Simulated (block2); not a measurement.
# DMRG/ANO-RCC-MB run of CH2S (methanethial)

Aim: the energy change on altering one bond length of CH2S (methanethial) at DMRG/ANO-RCC-MB, from 2 runs. 

The calculation is run with block2 0.5.4.

4 further runs of the same task are left out: 1 that didn't finish, 3 set aside as unsound or not needed.

## Step 1: The molecule

CH2S has 4 atoms, charge 0, and is taken as a singlet. As SMILES, `C=S`. The shape is that of a GFN2-xTB optimisation.

Bond lengths: C1–S2 1.605 Å, C1–H3 1.082 Å, C1–H4 1.082 Å. Angles: S2–C1–H3 121.6°, S2–C1–H4 121.6°, H3–C1–H4 116.8°.

## Step 2: A single-point energy at DMRG/ANO-RCC-MB

Input file integrals.py:

```python
import numpy as np
from pyscf import ao2mo, cc, dft, gto, lo, mcscf, mp, scf
from pyscf.tools import fcidump

mol = gto.M(atom=[
    ("C", (-0.103460, -0.036520, -0.043170)),
    ("S", (1.306350, 0.455340, 0.546390)),
    ("H", (-0.966820, -0.175180, 0.594040)),
    ("H", (-0.236060, -0.243640, -1.097260)),
], basis="ano-rcc-mb", charge=0, spin=0, verbose=4)
print("nao                      = %d" % (mol.nao))
mf = scf.RHF(mol)
mf.conv_tol = 1e-10
mf.max_cycle = 200
mf.kernel()
if not mf.converged:
    mf = mf.newton().run(mf.mo_coeff, mf.mo_occ)
print("reference energy         = %.10f" % (mf.e_tot))
# single-reference ladder for comparison
ref = mf
pt = mp.MP2(ref, frozen=6).run()
mycc = cc.CCSD(ref, frozen=6)
mycc.max_cycle = 150
mycc.kernel()
print("E(MP2)                   = %.10f" % (pt.e_tot))
if mycc.converged:
    print(f"E(CCSD)                  = {mycc.e_tot:.10f}")
    print(f"CCSD(T) total energy     = {mycc.e_tot + mycc.ccsd_t():.10f}")
    print(f"T1                       = {mycc.get_t1_diagnostic():.4f}")
# a few density functionals on the same geometry and basis
ks = dft.RKS(mol, xc="hse06").set(conv_tol=1e-9, verbose=3).run()
if ks.converged:
    print(f"E(HSE06)                 = {ks.e_tot:.8f}")
ks = dft.RKS(mol, xc="pbe").set(conv_tol=1e-9, verbose=3).run()
if ks.converged:
    print(f"E(PBE)                   = {ks.e_tot:.8f}")
ks = dft.RKS(mol, xc="wb97x").set(conv_tol=1e-9, verbose=3).run()
if ks.converged:
    print("E(wB97X)                 = %.8f" % (ks.e_tot))
# localise doubly occupied and virtual orbitals apart
mo = mf.mo_coeff.copy()
for a, b in ((6, 12), (12, 16)):
    if b - a > 1:
        mo[:, a:b] = lo.PM(mol, mo[:, a:b]).kernel()
mf.mo_coeff = mo
# write the integrals of the correlated orbitals
cas = mcscf.CASCI(mf, 10, 12)
h1, ecore = cas.get_h1eff()
fcidump.from_integrals("FCIDUMP", h1, cas.get_h2eff(), 10, 12, nuc=ecore, ms=0)
# FCI check
ci = mcscf.CASCI(mf, 10, (6, 6))
ci.fix_spin_(ss=0)
ci.fcisolver.conv_tol = 1e-10
ci.fcisolver.max_cycle = 200
ci.kernel()
print(f"E(FCI)                   = {ci.e_tot:.10f}")
```

Input file block.conf:

```
sym c1
orbitals FCIDUMP
nelec 12
spin 0
irrep 1
occ 2 2 2 2 2 2 0 0 0 0
cbias 0.2
schedule
0 12 1E-07 1E-03
2 25 1E-07 1E-04
5 50 1E-07 1E-04
7 100 1E-07 1E-05
11 100 1E-08 0.0
end
maxiter 17
sweep_tol 1E-06
noreorder
mem 2g
num_thrds 1
prefix ./tmp
outputlevel 1
onepdm
```

Launch:

```bash
python integrals.py && block2main block.conf
```

The log of the run:

```text
$ python integrals.py

[INPUT] verbose = 4
[INPUT] num. atoms = 4
[INPUT] num. electrons = 24
[INPUT] charge = 0
[INPUT] spin (= nelec alpha-beta = 2S) = 0
[INPUT] symmetry False subgroup None
[INPUT] Mole.unit = angstrom
[INPUT] Symbol           X                Y                Z      unit          X                Y                Z       unit  Magmom
[INPUT]  1 C     -0.103460000000  -0.036520000000  -0.043170000000 AA   -0.195511064848  -0.069012798069  -0.081579476797 Bohr   0.0
[INPUT]  2 S      1.306350000000   0.455340000000   0.546390000000 AA    2.468643722826   0.860467893559   1.032527457201 Bohr   0.0
[INPUT]  3 H     -0.966820000000  -0.175180000000   0.594040000000 AA   -1.827025011752  -0.331042222501   1.122572907037 Bohr   0.0
[INPUT]  4 H     -0.236060000000  -0.243640000000  -1.097260000000 AA   -0.446088748965  -0.460412872989  -2.073520887440 Bohr   0.0

nuclear repulsion = 44.9764137530826
number of shells = 6
number of NR pGTOs = 110
number of NR cGTOs = 16
basis = ano-rcc-mb
ecp = {}
CPU time:         1.50
nao                      = 16

******** <class 'pyscf.scf.hf.RHF'> ********
method = RHF
initial guess = minao
damping factor = 0
level_shift factor = 0
DIIS = <class 'pyscf.scf.diis.CDIIS'>
diis_start_cycle = 1
diis_space = 8
diis_damp = 0
SCF conv_tol = 1e-10
SCF conv_tol_grad = None
SCF max_cycles = 200
direct_scf = True
direct_scf_tol = 1e-13
chkfile to save SCF result = tmp4svgblqu
max_memory 1800 MB (current use 122 MB)
Set gradient conv threshold to 1e-05
Initial guess from minao.
init E= -436.384588865214
  HOMO = -0.24865493359288  LUMO = -0.0230202623507128  gap/eV = 6.13983
cycle= 1 E= -436.049010577135  delta_E= 0.336  |g|= 0.413  |ddm|= 2.62
  HOMO = -0.326362739353686  LUMO = -0.0118227582324713  gap/eV = 8.55907
cycle= 2 E= -436.099219369099  delta_E= -0.0502  |g|= 0.29  |ddm|= 1.11
  HOMO = -0.371501311816706  LUMO = 0.0399838032747086  gap/eV = 11.19708
cycle= 3 E= -436.127281962419  delta_E= -0.0281  |g|= 0.0232  |ddm|= 0.414
  HOMO = -0.380847801451714  LUMO = 0.0434977446290684  gap/eV = 11.54703
cycle= 4 E= -436.127613188293  delta_E= -0.000331  |g|= 0.00508  |ddm|= 0.065
  HOMO = -0.380926572876647  LUMO = 0.0410995012539785  gap/eV = 11.48391
cycle= 5 E= -436.127639125673  delta_E= -2.59e-05  |g|= 0.00213  |ddm|= 0.0176
  HOMO = -0.381512916617522  LUMO = 0.04179582756103  gap/eV = 11.51882
cycle= 6 E= -436.127643649403  delta_E= -4.52e-06  |g|= 0.00021  |ddm|= 0.00991
  HOMO = -0.381631546282473  LUMO = 0.0417225225676709  gap/eV = 11.52005
cycle= 7 E= -436.127643687209  delta_E= -3.78e-08  |g|= 6.18e-06  |ddm|= 0.000963
  HOMO = -0.381631943768906  LUMO = 0.0417248106155922  gap/eV = 11.52012
cycle= 8 E= -436.127643687236  delta_E= -2.64e-11  |g|= 9.47e-07  |ddm|= 2.37e-05
  HOMO = -0.381631630710552  LUMO = 0.0417247528939145  gap/eV = 11.52011
Extra cycle  E= -436.127643687236  delta_E= -6.25e-13  |g|= 2.7e-07  |ddm|= 2.09e-06
converged SCF energy = -436.127643687236
reference energy         = -436.1276436872

******** <class 'pyscf.mp.mp2.RMP2'> ********
nocc = 6, nmo = 10
frozen orbitals 6
max_memory 1800 MB (current use 129 MB)
E(RMP2) = -436.217850158326  E_corr = -0.0902064710893297
E(SCS-RMP2) = -436.222394280556  E_corr = -0.0947505933194556
E_corr(same-spin) = -0.0155736599858539
E_corr(oppo-spin) = -0.0746328111034758

******** <class 'pyscf.cc.ccsd.CCSD'> ********
CC2 = 0
CCSD nocc = 6, nmo = 10
frozen orbitals 6
max_cycle = 150
direct = 0
conv_tol = 1e-07
conv_tol_normt = 1e-05
diis_space = 6
diis_start_cycle = 0
diis_start_energy_diff = 1e+09
max_memory 1800 MB (current use 129 MB)
Init t2, MP2 energy = -436.217850155534  E_corr(MP2) -0.0902064682976918
Init E_corr(CCSD) = -0.0902064682977296
cycle = 1  E_corr(CCSD) = -0.101629581633636  dE = -0.0114231133  norm(t1,t2) = 0.0519819
cycle = 2  E_corr(CCSD) = -0.106417251192465  dE = -0.00478766956  norm(t1,t2) = 0.0245791
cycle = 3  E_corr(CCSD) = -0.110519636813243  dE = -0.00410238562  norm(t1,t2) = 0.013348
cycle = 4  E_corr(CCSD) = -0.11061144435592  dE = -9.18075427e-05  norm(t1,t2) = 0.00209024
cycle = 5  E_corr(CCSD) = -0.110512288678947  dE = 9.9155677e-05  norm(t1,t2) = 0.000581235
cycle = 6  E_corr(CCSD) = -0.110508419412253  dE = 3.86926669e-06  norm(t1,t2) = 7.75405e-05
cycle = 7  E_corr(CCSD) = -0.11050735346464  dE = 1.06594761e-06  norm(t1,t2) = 1.99433e-05
cycle = 8  E_corr(CCSD) = -0.110506955589128  dE = 3.97875512e-07  norm(t1,t2) = 6.72905e-06
cycle = 9  E_corr(CCSD) = -0.110506788607294  dE = 1.66981834e-07  norm(t1,t2) = 1.91106e-06
cycle = 10  E_corr(CCSD) = -0.110506740631157  dE = 4.79761367e-08  norm(t1,t2) = 4.74026e-07
CCSD converged
E(CCSD) = -436.2381504278675  E_corr = -0.1105067406311572
E(MP2)                   = -436.2178501583
E(CCSD)                  = -436.2381504279
CCSD(T) correction = -0.000970281160860968
CCSD(T) total energy     = -436.2391207090
T1                       = 0.0107
radial grids:
    Treutler-Ahlrichs [JCP 102, 346 (1995); DOI:10.1063/1.469408] (M4) radial grids

becke partition: Becke, JCP 88, 2547 (1988); DOI:10.1063/1.454033
pruning grids: <function nwchem_prune at 0x7f8d8a3b74c0>
grids dens level: 3
symmetrized grids: False
atomic radii adjust function: <function treutler_atomic_radii_adjust at 0x7f8d8a3b79c0>
tot grids = 52616
converged SCF energy = -436.920118832018
E(HSE06)                 = -436.92011883
radial grids:
    Treutler-Ahlrichs [JCP 102, 346 (1995); DOI:10.1063/1.469408] (M4) radial grids

becke partition: Becke, JCP 88, 2547 (1988); DOI:10.1063/1.454033
pruning grids: <function nwchem_prune at 0x7f8d8a3b74c0>
grids dens level: 3
symmetrized grids: False
atomic radii adjust function: <function treutler_atomic_radii_adjust at 0x7f8d8a3b79c0>
tot grids = 52616
converged SCF energy = -436.870025191235
E(PBE)                   = -436.87002519
radial grids:
    Treutler-Ahlrichs [JCP 102, 346 (1995); DOI:10.1063/1.469408] (M4) radial grids

becke partition: Becke, JCP 88, 2547 (1988); DOI:10.1063/1.454033
pruning grids: <function nwchem_prune at 0x7f8d8a3b74c0>
grids dens level: 3
symmetrized grids: False
atomic radii adjust function: <function treutler_atomic_radii_adjust at 0x7f8d8a3b79c0>
tot grids = 52616
converged SCF energy = -437.072204513944
E(wB97X)                 = -437.07220451

******** <class 'pyscf.lo.pipek.PipekMezey'> ********
conv_tol = 1e-06
conv_tol_grad = None
max_cycle = 100
max_stepsize = 0.05
max_iters = 20
kf_interval = 5
kf_trust_region = 5
ah_start_tol = 1000000000.0
ah_start_cycle = 1
ah_level_shift = 0
ah_conv_tol = 1e-12
ah_lindep = 1e-14
ah_max_cycle = 40
ah_trust_region = 3
init_guess = atomic
algorithm = ciah
pop_method = meta_lowdin
exponent = 2
Set conv_tol_grad to 0.000316228
Init f(x)= 3.4183954142238  |g|= 0.975837
macro= 1  f(x)= 3.8424742584706  delta_f= 0.424079  |g|= 0.67774  3 KF 15 Hx
macro= 2  f(x)= 3.9842513627242  delta_f= 0.141777  |g|= 0.151141  3 KF 15 Hx
macro= 3  f(x)= 3.9884635098497  delta_f= 0.00421215  |g|= 0.00249558  3 KF 8 Hx
macro= 4  f(x)= 3.988475612214  delta_f= 1.21024e-05  |g|= 0.00572408  1 KF 3 Hx
macro= 5  f(x)= 3.9884756123917  delta_f= 1.77661e-10  |g|= 1.9981e-05  1 KF 1 Hx
macro X = 5  f(x)= 3.9884756123917  |g|= 1.9981e-05  10 intor 11 KF 42 Hx

******** <class 'pyscf.lo.pipek.PipekMezey'> ********
conv_tol = 1e-06
conv_tol_grad = None
max_cycle = 100
max_stepsize = 0.05
max_iters = 20
kf_interval = 5
kf_trust_region = 5
ah_start_tol = 1000000000.0
ah_start_cycle = 1
ah_level_shift = 0
ah_conv_tol = 1e-12
ah_lindep = 1e-14
ah_max_cycle = 40
ah_trust_region = 3
init_guess = atomic
algorithm = ciah
pop_method = meta_lowdin
exponent = 2
Set conv_tol_grad to 0.000316228
Init f(x)= 1.8008518760745  |g|= 0.750118
macro= 1  f(x)= 2.0069344647029  delta_f= 0.206083  |g|= 0.0754521  2 KF 6 Hx
macro= 2  f(x)= 2.008500677859  delta_f= 0.00156621  |g|= 0.000439157  2 KF 4 Hx
macro= 3  f(x)= 2.0085006820892  delta_f= 4.23021e-09  |g|= 0.00011959  1 KF 2 Hx
macro X = 3  f(x)= 2.0085006820892  |g|= 0.00011959  6 intor 5 KF 12 Hx

******** <class 'pyscf.mcscf.casci.CASCI'> ********
CAS (6e+6e, 10o), ncore = 6, nvir = 0
natorb = False
canonicalization = True
sorting_mo_energy = False
max_memory 1800 MB (current use 189 MB)
******** <class 'pyscf.fci.addons.SpinPenaltyFCISolver'> ********
max. cycles = 200
conv_tol = 1e-10
davidson only = True
linear dependence = 1e-12
level shift = 0.001
max iter space = 12
max_memory 1800 MB
nroots = 1
pspace_size = 400
spin = None
Density matrix diagonal elements [1.97617478 1.9782769  1.97825012 1.99247048 1.88338338 1.99675772
 0.12088952 0.0298841  0.02197153 0.02194146]
CASCI converged
CASCI E = -436.239756644705  E(CI) = -31.4094084171873  S^2 = 0.0000000
E(FCI)                   = -436.2397566447

$ block2main block.conf

********************************** INPUT START **********************************
sym                                                             c1
orbitals                                                   FCIDUMP
nelec                                                           12
spin                                                             0
irrep                                                            1
occ                                            2 2 2 2 2 2 0 0 0 0
cbias                                                          0.2
maxiter                                                         17
sweep_tol                                                    1E-06
noreorder
mem                                                             2g
num_thrds                                                        1
prefix                                                       ./tmp
outputlevel                                                      1
onepdm
schedule                  Sweep   0-   1 : Mmps =    12 Noise =     0.001 DavTol =     1e-07
                          Sweep   2-   4 : Mmps =    25 Noise =    0.0001 DavTol =     1e-07
                          Sweep   5-   6 : Mmps =    50 Noise =    0.0001 DavTol =     1e-07
                          Sweep   7-  10 : Mmps =   100 Noise =     1e-05 DavTol =     1e-07
                          Sweep  11-  16 : Mmps =   100 Noise =         0 DavTol =     1e-08
********************************** INPUT END   **********************************

SPIN ADAPTED - REAL DOMAIN - DOUBLE PREC
qc mpo type =  QCTypes.Conventional
 UseMainStack = 0 MinDiskUsage = 1 MinMemUsage = 0 IBuf = 0 OBuf = 0
 FPCompression: prec = 1.00e-16 chunk = 1024
 IMain = 0 B / 134 MB DMain = 0 B / 687 MB ISeco = 0 B / 57.2 MB DSeco = 0 B / 1.01 GB
 OpenMP = 1 TBB = 0 BLIS = 0 MKL = GNU 2024.0.2 SeqType = Tasked AlignType = None MKLIntLen = 4
 THREADING = 2 layers : Global | Operator BatchedGEMM
 NUMBER : Global = 1 Operator = 1 Quanta = 0 MKL = 1
 COMPLEX = 1 SINGLE-PREC = 1 KSYMM = 0
read integral finished 0.014676946999998108
integral sym error =            0
MinMPOMemUsage =  False
MPS =  CCRRRRRRRR 0 2 < N=12 S=0 PG=0 >
GS INIT MPS BOND DIMS =       1     3    10    20    19    21    19    20    10     3     1
pre-mpo memory usage =  165 MB
build mpo start ...
build mpo finished ... Tread = 0.000 Twrite = 0.000 T = 0.011
simpl mpo start ...
simpl mpo finished ... Tread = 0.000 Twrite = 0.000 T = 0.034
GS MPO BOND DIMS =      15    22    33    48    67    48    33    22    15     1
build 1pdm mpo 0.11042517900000348
build identity mpo 0.11260339000000386
memory usage =  173 MB
para mpo finished 0.11399690799999007
env init finished 0.19259914200006278

Sweep =    0 | Direction =  forward | Bond dimension =   12 | Noise =  1.00e-03 | Dav threshold =  1.00e-07
Time elapsed =      0.486 | E =    -436.1717539641 | DW = 3.34277e-04

Sweep =    1 | Direction = backward | Bond dimension =   12 | Noise =  1.00e-03 | Dav threshold =  1.00e-07
Time elapsed =      0.767 | E =    -436.1967307778 | DE = -2.50e-02 | DW = 6.88685e-04

Sweep =    2 | Direction =  forward | Bond dimension =   25 | Noise =  1.00e-04 | Dav threshold =  1.00e-07
Time elapsed =      1.072 | E =    -436.2243283930 | DE = -2.76e-02 | DW = 3.21121e-05

Sweep =    3 | Direction = backward | Bond dimension =   25 | Noise =  1.00e-04 | Dav threshold =  1.00e-07
Time elapsed =      1.549 | E =    -436.2341163176 | DE = -9.79e-03 | DW = 5.30043e-05

Sweep =    4 | Direction =  forward | Bond dimension =   25 | Noise =  1.00e-04 | Dav threshold =  1.00e-07
Time elapsed =      1.871 | E =    -436.2343799240 | DE = -2.64e-04 | DW = 7.20431e-05

Sweep =    5 | Direction = backward | Bond dimension =   50 | Noise =  1.00e-04 | Dav threshold =  1.00e-07
Time elapsed =      2.223 | E =    -436.2372919826 | DE = -2.91e-03 | DW = 9.35364e-06

Sweep =    6 | Direction =  forward | Bond dimension =   50 | Noise =  1.00e-04 | Dav threshold =  1.00e-07
Time elapsed =      2.555 | E =    -436.2380583745 | DE = -7.66e-04 | DW = 2.34959e-05

Sweep =    7 | Direction = backward | Bond dimension =  100 | Noise =  1.00e-05 | Dav threshold =  1.00e-07
Time elapsed =      3.118 | E =    -436.2394750992 | DE = -1.42e-03 | DW = 2.25143e-06

Sweep =    8 | Direction =  forward | Bond dimension =  100 | Noise =  1.00e-05 | Dav threshold =  1.00e-07
Time elapsed =      3.713 | E =    -436.2395103645 | DE = -3.53e-05 | DW = 4.61740e-06

Sweep =    9 | Direction = backward | Bond dimension =  100 | Noise =  1.00e-05 | Dav threshold =  1.00e-07
Time elapsed =      4.429 | E =    -436.2397222381 | DE = -2.12e-04 | DW = 8.43082e-06

Sweep =   10 | Direction =  forward | Bond dimension =  100 | Noise =  1.00e-05 | Dav threshold =  1.00e-07
Time elapsed =      5.085 | E =    -436.2397220804 | DE = 1.58e-07 | DW = 7.48198e-06

Sweep =   11 | Direction = backward | Bond dimension =  100 | Noise =  0.00e+00 | Dav threshold =  1.00e-08
Time elapsed =      5.831 | E =    -436.2397239801 | DE = -1.90e-06 | DW = 6.89491e-06

Sweep =   12 | Direction =  forward | Bond dimension =  100 | Noise =  0.00e+00 | Dav threshold =  1.00e-08
Time elapsed =      6.464 | E =    -436.2397239851 | DE = -5.10e-09 | DW = 6.89516e-06

Final canonical form =  LLLLLLLLLC 8
DMRG Energy = -436.239723985147862
npdm string = ['(C+D)0']

Build NPDM MPO | Nsites =    10 | Nmaxops =  2 | SymbolFree = T | Cutoff = 0.00e+00
 Site =     0 /    10 .. L =        4 R =        1 M =            0 Tmid = 0.000 T = 0.000
 Site =     1 /    10 .. L =        4 R =       19 M =           19 Tmid = 0.000 T = 0.000
 Site =     2 /    10 .. L =        4 R =       17 M =           17 Tmid = 0.000 T = 0.000
 Site =     3 /    10 .. L =        4 R =       15 M =           15 Tmid = 0.000 T = 0.000
 Site =     4 /    10 .. L =        4 R =       13 M =           13 Tmid = 0.000 T = 0.000
 Site =     5 /    10 .. L =        4 R =       11 M =           11 Tmid = 0.000 T = 0.000
 Site =     6 /    10 .. L =        4 R =        9 M =            9 Tmid = 0.000 T = 0.000
 Site =     7 /    10 .. L =        4 R =        7 M =            7 Tmid = 0.000 T = 0.000
 Site =     8 /    10 .. L =        4 R =        5 M =            5 Tmid = 0.000 T = 0.000
 Site =     9 /    10 .. L =        1 R =        4 M =            4 Tmid = 0.000 T = 0.000
Ttotal =      0.000

Expectation | Direction = backward | BRA bond dimension =  100 | KET bond dimension =  100
Time elapsed =      0.284
NPDM Sorting | Nsites =    10 | Nmaxops =  2 | DotSite = 2 | SymbolFree = T | Compressed = T | LowMem = F | Mem = 800 B
Ttotal =      0.000

DMRG OCC =   1.976 1.978 1.978 1.992 1.883 1.997 0.121 0.030 0.022 0.022
```

Run time: 38 s. Hardware: 1 thread of Intel Xeon at 2.50GHz (Skylake/Cascade Lake), shared host; peak memory 0.2 GiB.

(Part 1 of 2 ends here.)
